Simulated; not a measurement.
# SO₂F₂: one molecule under many settings, part 2 of 2

Gaussian basis; the settings change from run to run.

## (7) B97/cc-pCVTZ

Set apart from the defaults: unrestricted orbitals, a point charge of -1.00 e beside it.

File in.yaml:

```yaml
crystal:
  periodic: [false, false, false]
  atoms:
    - {symbol: O, position_ang: [-0.388173, -0.151073, 1.421719]}
    - {symbol: S, position_ang: [0.070873, -0.096864, 0.095874]}
    - {symbol: O, position_ang: [1.129589, -0.862245, -0.418749]}
    - {symbol: F, position_ang: [-1.140880, -0.267578, -0.837449]}
    - {symbol: F, position_ang: [0.328593, 1.377759, -0.261405]}
basis:
  gaussian: {orbitals: cc-pCVTZ, point_charges: [{charge: -1.00, position_ang: [4.540, 0.935, 0.711]}]}
magnetization: {spin_polarized: true, initial_magnetization: 0}
hamiltonian: {xc: {name: B97}}
output: {forces: true}
```

Started as:

```bash
dft run in.yaml --threads 2 --pin off --events-out ev --progress --plain --max-ram 32768MiB --backend cpu
```

The log of the run:

```text
Functional definition: B97
  name "B97"
  cite "Becke, J. Chem. Phys. 107, 8554 (1997) doi:10.1063/1.475007"
  parameter cx = 0.1943
  parameter cx0 = 0.8094
  parameter cx1 = 0.5073
  parameter cx2 = 0.7481
  parameter css0 = 0.1737
  parameter css1 = 2.3487
  parameter css2 = -2.4868
  parameter cos0 = 0.9454
  parameter cos1 = 0.7471
  parameter cos2 = -4.5961
  exchange = spin_sum(e_x_unif_s*poly(b97_u_x, cx0, cx1, cx2)) + cx*exact_x
  correlation = spin_sum(e_c_pw_same_spin*poly(b97_u_same, css0, css1, css2))
      + integral(e_c_pw_opposite_spin*poly(b97_u_opposite, cos0, cos1, cos2))
1221 factors; their error is unknown
mean field evaluation 1: about -20353.2640 eV, gradient 5.7e1 eV
mean field evaluation 2: about -20327.4201 eV, gradient 1.1e2 eV
mean field evaluation 4: about -20362.3718 eV, gradient 5.4e0 eV
mean field evaluation 8: about -20362.4423 eV, gradient 2.1e-1 eV
mean field evaluation 16: about -20362.4537 eV, gradient 8.2e-5 eV
mean field -20362.45372842 eV, -748.3063723525 hartree, gradient 3.0e-5 eV, S^2 0.000000; 0 other end points of the search recorded, 0 dependent functions left out
the calculation of the forces begins
reference -20362.45373934 eV, -748.3063727540 hartree; 25, 25 occupied and 206, 206 virtual orbitals, 1221 factors
Total energy: -20362.45373934 eV, -748.3063727540 hartree
Atom 0 at    -0.388173    -0.151073     1.421719 Å, force    -0.442371    -0.043751     0.533329 eV/Å
Atom 1 at     0.070873    -0.096864     0.095874 Å, force     1.508202     0.085268     0.138621 eV/Å
Atom 2 at     1.129589    -0.862245    -0.418749 Å, force    -0.100934    -0.280990    -0.124955 eV/Å
Atom 3 at    -1.140880    -0.267578    -0.837449 Å, force    -0.796901    -0.064992    -0.492530 eV/Å
Atom 4 at     0.328593     1.377759    -0.261405 Å, force    -0.102878     0.271564    -0.054518 eV/Å
Dipole moment:     0.030619     0.171995    -0.145162 e Å
```

Wall time 15 s (2 threads, shared host); peak memory 0.8 GiB.

Largest force 1.517 eV/Å, dipole 1.09 D, ⟨S²⟩ 0.000.

## (8) PBE-QIDH/def2-mTZVPP

in.yaml, as its differences from that of step 7:

```diff
@@ -9,5 +9,4 @@
 basis:
-  gaussian: {orbitals: cc-pCVTZ, point_charges: [{charge: -1.00, position_ang: [4.540, 0.935, 0.711]}]}
-magnetization: {spin_polarized: true, initial_magnetization: 0}
-hamiltonian: {xc: {name: B97}}
+  gaussian: {orbitals: def2-mTZVPP}
+hamiltonian: {xc: {name: PBE-QIDH}}
 output: {forces: true}
```

Launched as before.

The log of the run:

```text
Functional definition: PBE-QIDH
  name "PBE-QIDH"
  cite "Brémond, Sancho-García, Pérez-Jiménez & Adamo, J. Chem. Phys. 141, 031101 (2014) doi:10.1063/1.4890314"
  cite "Perdew, Burke & Ernzerhof, Phys. Rev. Lett. 77, 3865 (1996) doi:10.1103/PhysRevLett.77.3865"
  parameter a = 3^(-1/3)
  parameter c = 1/3
  exchange = (1 - a)*pbe_x + a*exact_x
  correlation = (1 - c)*pbe_c + c*(mp2_os + mp2_ss)
1089 factors; integrals over basis functions are off by at most 6.0e-4 eV
mean field evaluation 1: about -20330.2647 eV, gradient 6.6e1 eV
mean field evaluation 2: about -20330.2801 eV, gradient 6.6e1 eV
mean field evaluation 4: about -20336.9220 eV, gradient 4.8e0 eV
mean field evaluation 8: about -20336.9590 eV, gradient 2.0e-1 eV
mean field evaluation 16: about -20336.9591 eV, gradient 8.0e-5 eV
mean field -20336.95912792 eV, -747.3694630650 hartree, gradient 3.5e-6 eV, S^2 0.000000; 0 other end points of the search recorded, 0 dependent functions left out
9 core orbitals not correlated: weight in the atoms' cores, before any rotation towards them, 1.000 or more for the frozen orbitals, at most 0.000 for the correlated occupied ones
reference -20336.95913363 eV, -747.3694632750 hartree; 16, 16 occupied and 98, 98 virtual orbitals, 1089 factors
second order -30.43433439 eV of doubles, -0.00000000 eV of singles
the calculation of the forces begins
Total energy: -20347.10391176 eV, -747.7422769949 hartree
Atom 0 at    -0.388173    -0.151073     1.421719 Å, force    -0.572857     0.029900     1.375938 eV/Å
Atom 1 at     0.070873    -0.096864     0.095874 Å, force     0.010266    -0.014031     0.013888 eV/Å
Atom 2 at     1.129589    -0.862245    -0.418749 Å, force     1.103988    -0.755814    -0.657434 eV/Å
Atom 3 at    -1.140880    -0.267578    -0.837449 Å, force    -0.648207    -0.052714    -0.514182 eV/Å
Atom 4 at     0.328593     1.377759    -0.261405 Å, force     0.106809     0.792660    -0.218210 eV/Å
Dipole moment:    -0.101538     0.138775    -0.137358 e Å
```

Wall time 9.5 s (2 threads, shared host).

Largest force 1.491 eV/Å, dipole 1.06 D.

## (9) revPBE/def2-TZVPD

Options: multiplicity 3.

in.yaml, as its differences from that of step 8:

```diff
@@ -9,4 +9,5 @@
 basis:
-  gaussian: {orbitals: def2-mTZVPP}
-hamiltonian: {xc: {name: PBE-QIDH}}
+  gaussian: {orbitals: def2-TZVPD}
+magnetization: {spin_polarized: true, initial_magnetization: 2}
+hamiltonian: {xc: {name: revPBE}}
 output: {forces: true}
```

The command is unchanged.

The log of the run:

```text
Functional definition: revPBE
  name "revPBE"
  cite "Zhang & Yang, Phys. Rev. Lett. 80, 890 (1998) doi:10.1103/PhysRevLett.80.890"
  cite "Perdew, Burke & Ernzerhof, Phys. Rev. Lett. 77, 3865 (1996) doi:10.1103/PhysRevLett.77.3865"
  parameter kappa = 1.245
  parameter beta = 0.06672455060314922
  exchange = pbe_x(kappa = kappa, mu = beta*pi^2/3)
  correlation = pbe_c(beta = beta)
1055 factors; their error is unknown
mean field evaluation 1: about -20346.9107 eV, gradient 5.1e1 eV
mean field evaluation 2: about -20309.3264 eV, gradient 1.1e2 eV
mean field evaluation 4: about -20354.2991 eV, gradient 1.5e1 eV
mean field evaluation 8: about -20355.0341 eV, gradient 1.3e-1 eV
mean field evaluation 16: about -20355.0263 eV, gradient 2.3e-3 eV
mean field evaluation 32: about -20353.8457 eV, gradient 5.5e-6 eV
mean field evaluation 64: about -20354.0863 eV, gradient 8.2e-1 eV
mean field evaluation 96: about -20354.7055 eV, gradient 5.7e0 eV
mean field -20355.02632404 eV, -748.0334202761 hartree, gradient 2.8e-5 eV, S^2 2.004128; 13 other end points of the search recorded, 0 dependent functions left out
the calculation of the forces begins
reference -20355.02637682 eV, -748.0334222156 hartree; 26, 24 occupied and 180, 182 virtual orbitals, 1055 factors
Total energy: -20355.02637682 eV, -748.0334222156 hartree
Atom 0 at    -0.388173    -0.151073     1.421719 Å, force    -2.519376    -0.559281     8.024310 eV/Å
Atom 1 at     0.070873    -0.096864     0.095874 Å, force    -0.598940     0.818590    -0.810233 eV/Å
Atom 2 at     1.129589    -0.862245    -0.418749 Å, force     6.393448    -4.735538    -2.783543 eV/Å
Atom 3 at    -1.140880    -0.267578    -0.837449 Å, force    -3.850155    -0.239273    -3.082619 eV/Å
Atom 4 at     0.328593     1.377759    -0.261405 Å, force     0.575023     4.715502    -1.347915 eV/Å
Dipole moment:    -0.027717     0.037881    -0.037494 e Å
```

Wall time 53 s (2 threads, shared host); peak memory 0.65 GiB.

Largest force 8.429 eV/Å, dipole 0.29 D, ⟨S²⟩ 2.004.

## (10) PBE0-DH/cc-pVTZ

Options: atoms shaken by 0.08 Å.

File in.yaml:

```yaml
crystal:
  periodic: [false, false, false]
  atoms:
    - {symbol: O, position_ang: [-0.488576, -0.144110, 1.294547]}
    - {symbol: S, position_ang: [0.052754, -0.208611, 0.142458]}
    - {symbol: O, position_ang: [1.047444, -0.923110, -0.398980]}
    - {symbol: F, position_ang: [-1.139165, -0.205070, -0.815744]}
    - {symbol: F, position_ang: [0.384011, 1.558353, -0.136594]}
basis:
  gaussian: {orbitals: cc-pVTZ}
hamiltonian: {xc: {name: PBE0-DH}}
```

Same command.

The log of the run:

```text
Functional definition: PBE0-DH
  name "PBE0-DH"
  cite "Brémond & Adamo, J. Chem. Phys. 135, 024106 (2011) doi:10.1063/1.3604569"
  cite "Perdew, Burke & Ernzerhof, Phys. Rev. Lett. 77, 3865 (1996) doi:10.1103/PhysRevLett.77.3865"
  parameter a = 1/2
  parameter c = 1/8
  exchange = (1 - a)*pbe_x + a*exact_x
  correlation = (1 - c)*pbe_c + c*(mp2_os + mp2_ss)
958 factors; integrals over basis functions are off by at most 7.9e-4 eV
mean field evaluation 1: about -20338.1106 eV, gradient 6.8e1 eV
mean field evaluation 2: about -20338.6424 eV, gradient 6.9e1 eV
mean field evaluation 4: about -20345.5051 eV, gradient 4.7e0 eV
mean field evaluation 8: about -20345.5781 eV, gradient 6.7e-1 eV
mean field evaluation 16: about -20345.5788 eV, gradient 3.2e-4 eV
mean field -20345.57883874 eV, -747.6862315950 hartree, gradient 4.5e-6 eV, S^2 0.000000; 0 other end points of the search recorded, 0 dependent functions left out
9 core orbitals not correlated: weight in the atoms' cores, before any rotation towards them, 1.000 or more for the frozen orbitals, at most 0.000 for the correlated occupied ones
reference -20345.57884677 eV, -747.6862318900 hartree; 16, 16 occupied and 129, 129 virtual orbitals, 958 factors
second order -38.02024358 eV of doubles, -0.00000000 eV of singles
Total energy: -20350.33137721 eV, -747.8608841626 hartree
```

Wall time 5.5 s (2 threads, shared host).

## (11) The runs in one table

| level | charge | multiplicity | geometry | functions | energy (eV) | time |
| --- | --- | --- | --- | --- | --- | --- |
| B97/ANO-RCC-VTZP | 0 | 1 | relaxed | 154 | -20400.121 | 7 s |
| B97/def2-mTZVPP | 0 | 1 | shaken | 123 | -20359.316 | 29 s |
| B3LYP/cc-pVDZ | 0 | 1 | shaken | 74 | -20360.302 | 2.1 s |
| SVWN5/def2-SVPD | 0 | 1 | shaken | 119 | -20250.200 | 4.4 s |
| wB97X/def2-mTZVP | 0 | 1 | relaxed | 108 | -20362.665 | 4.3 s |
| B97/cc-pCVTZ | 0 | 1 | relaxed, point charge | 231 | -20362.454 | 15 s |
| PBE-QIDH/def2-mTZVPP | 0 | 1 | relaxed | 123 | -20347.104 | 9.5 s |
| revPBE/def2-TZVPD | 0 | 3 | relaxed | 206 | -20355.026 | 53 s |
| PBE0-DH/cc-pVTZ | 0 | 1 | shaken | 154 | -20350.331 | 5.5 s |

## (12) Outcome

The summary covers parts 1 to 2.

| quantity | value |
| --- | --- |
| runs | 9 |
| quickest | B3LYP/cc-pVDZ, 2.1 s |
| slowest | revPBE/def2-TZVPD, 53 s |
| spread of total energies, same state and geometry | 53.0 eV |
| dipole, same state and geometry | 1.01 to 1.06 D |

**Reading.** Run time spans a factor of 25, from B3LYP/cc-pVDZ to revPBE/def2-TZVPD. The jobs differ in tasks and options as well as level. Total energies at one charge and spin differ by 53 eV between levels, so only differences within one level mean anything. Some of these runs are scalar-relativistic and others not, which shifts the totals of all-electron atoms past neon by eV; core potentials, where a basis has them, take the core out of the total altogether. At the PBE0-D4/def2-TZVP geometry and in the same state, runs without warnings or point charges leave forces up to 2.08 eV/Å (wB97X/def2-mTZVP), against 18.0 eV/Å where the atoms were moved.
